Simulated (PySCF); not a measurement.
# NH3 (ammonia): B3LYP/6-31G

What is the vertical ionisation energy of NH3 (ammonia) at B3LYP/6-31G? The job is set up through a Python script.

The results are computed with PySCF 2.14.0.

5 further runs of the same task are left out: 5 set aside as unsound or not needed.

**The experiment to reproduce.**

NIST CCCBDB quotes, for the gas: vertical ionisation energy 10.82 eV; dipole moment 1.47 D.

How close the calculation comes is told below.

### 1 The molecule

NH3: 4 atoms, total charge 0, spin state singlet. As SMILES, `N`. Geometry: relaxed at PBE0-D4/def2-TZVP.

Bond lengths: N1–H2 1.013 Å, N1–H3 1.013 Å, N1–H4 1.013 Å. Angles: H2–N1–H3 107.1°, H2–N1–H4 107.1°, H3–N1–H4 107.1°.

### 2 The energy at B3LYP/6-31G

The input, job.py:

```python
from pyscf import gto, dft

molecule = gto.M(
    atom='''
N     -0.132111     0.471430     0.209627
H      0.926854    -0.570357     1.415745
H     -1.677094    -0.570584    -0.224707
H      0.882351     0.669492    -1.400665
''',
    unit='bohr',
    charge=0,
    max_memory=1860,
    verbose=3,
    basis='6-31g',
)

mf = dft.RKS(molecule)
mf.xc = 'b3lyp'
mf.grids.level = 5
mf.conv_tol = 1e-10
mf.kernel()
if not mf.converged:
    mf = mf.newton().run(mf.mo_coeff, mf.mo_occ)

e_tot = mf.e_tot
print('E(%s) = %.9f' % ('B3LYP', e_tot))
```

Run with:

```sh
OMP_NUM_THREADS=1 python job.py
```

What it wrote:

```text
converged SCF energy = -56.529077583472
E(B3LYP) = -56.529077583
```

Run time: 1.6 s. Hardware: 1 thread of Arm Neoverse V1, shared host; peak memory 0.16 GiB.

### 3 The doublet cation

The input, job.py:

```python
from pyscf import gto, dft

mol = gto.M(
    atom='''
N   -0.069910   0.249470   0.110930
H    0.490470  -0.301820   0.749180
H   -0.887480  -0.301940  -0.118910
H    0.466920   0.354280  -0.741200
''',
    max_memory=1860,
    basis='6-31g',
    charge=1,
    spin=1,
    verbose=3,
)

mf = dft.UKS(mol)
mf.xc = 'b3lyp'
mf.grids.level = 5
mf.conv_tol = 1e-10
mf.kernel()
if not mf.converged:
    mf = mf.newton().run(mf.mo_coeff, mf.mo_occ)

e_final = mf.e_tot
print('Final energy', e_final)
```

Run with:

```sh
OMP_NUM_THREADS=1 python job.py
```

What it wrote:

```text
converged SCF energy = -56.1445549635996  <S^2> = 0.75204241  2S+1 = 2.0020414
Final energy -56.1445549635996
```

Run time: 2.5 s. Hardware: 1 thread of Arm Neoverse V1, shared host; peak memory 0.18 GiB.

### 4 Outcome

Level: B3LYP/6-31G.

```
                                          quantity         value
                         singlet NH3: total energy  -56.52908 Eh
                        singlet NH3: dipole moment        2.22 D
                          singlet NH3: HOMO energy      -6.46 eV
                          singlet NH3: LUMO energy       2.05 eV
                        singlet NH3: HOMO–LUMO gap       8.51 eV
                      doublet cation: total energy  -56.14455 Eh
doublet cation: HOMO energy (highest over α and β)     -20.63 eV
 doublet cation: LUMO energy (lowest over α and β)     -14.31 eV
                              doublet cation: ⟨S²⟩         0.752
vertical ionisation energy (to the doublet cation)     10.463 eV
```

In words: Removing an electron at fixed nuclei costs 10.46 eV (241 kcal/mol). The negative HOMO energy of the first species, 6.46 eV, lies 4.00 eV below that difference. The measured vertical value is 10.82 eV (NIST CCCBDB): this level is 0.36 eV (3 %) too low. Mulliken charges (singlet NH3) run from -0.81 on N1 to +0.27 on H2. At B3LYP/6-31G: The measured dipole moment is 1.47 D (NIST CCCBDB); the computed value is 0.75 D (51 %) too high. Mulliken charges (doublet cation) run from -0.34 on N1 to +0.45 on H2.
